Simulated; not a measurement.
# Hf: computed property card

Hf:
```yaml
crystal:
  lattice:
    - [3.19399, 0.00000, 0.00000]
    - [-1.59700, 2.76608, 0.00000]
    - [0.00000, 0.00000, 5.03902]
  atoms:
    - { symbol: Hf, position: [0.33333, 0.66667, 0.75000] }
    - { symbol: Hf, position: [0.66667, 0.33333, 0.25000] }
```

Space group P6_3/mmc (No. 194), hcp (Mg type); conventional cell a = 3.194 Å, b = 3.194 Å, c = 5.039 Å, α = 90.00°, β = 90.00°, γ = 120.00°.

Method: r²SCAN+D4 in a plane-wave PAW code. Structure relaxed to zero pressure with the same functional. Other levels are named where they apply.

### Cell and energy

Volume per atom: 22.26 Å³
Density: 13.32 g/cm³

### Electronic structure

Electronic character: metallic (no gap)
Density of states at the Fermi level: 0.61 states/eV per atom (mean over ±0.08 eV)

### Mechanics

- Bulk modulus (Birch–Murnaghan fit): 111 GPa
- Pressure derivative B′: 3.4
- Elastic constants (relaxed ions, GPa): C11 = 189, C12 = 77.4, C13 = 65.6, C33 = 206, C44 = 59.1
- Mechanical stability: stable (all eigenvalues of C positive)
- Hill bulk and shear moduli: 111 and 59.6 GPa
- Young's modulus: 152 GPa
- Poisson's ratio: 0.27
- Debye temperature from the elastic constants: 249 K

Measured values beside these (the calculation is for a static lattice, so differences also hold thermal and zero-point effects unless the basis says static lattice):

| quantity | measured | r²SCAN+D4 | basis and source |
|---|---|---|---|
| V (Å³/atom) | 22.30 | 22.26 | static lattice; 0 K; as given in K. Lejaeghere, V. Van Speybroeck, G. Van Oost et al., Critical reviews in solid state and materials sciences (2013), arXiv:1204.2733 |
| B₀ (GPa) | 110 | 111 | static lattice; 0 K; zero-point energy and finite temperature contributions removed; as given in Vázquez-Parga, Fernández-Martínez, Viñes, J. Chem. Theory Comput. (2023), doi:10.1021/acs.jctc.3c00612 |

The r²SCAN+D4 relaxation kept the symmetry of its start. The run is not spin-polarised. The pairwise dispersion correction was not fitted to metals. As this level gives no gap, shear constants depend on the k-mesh and smearing (Fermi–Dirac, 0.1 eV here). Axis ratios of metals converge slowly with the k-mesh, so a and c are less sure than the volume. Scalar-relativistic: spin–orbit coupling is off unless named, which matters more the heavier the elements.

Potentials: the later of the program's two PAW sets.
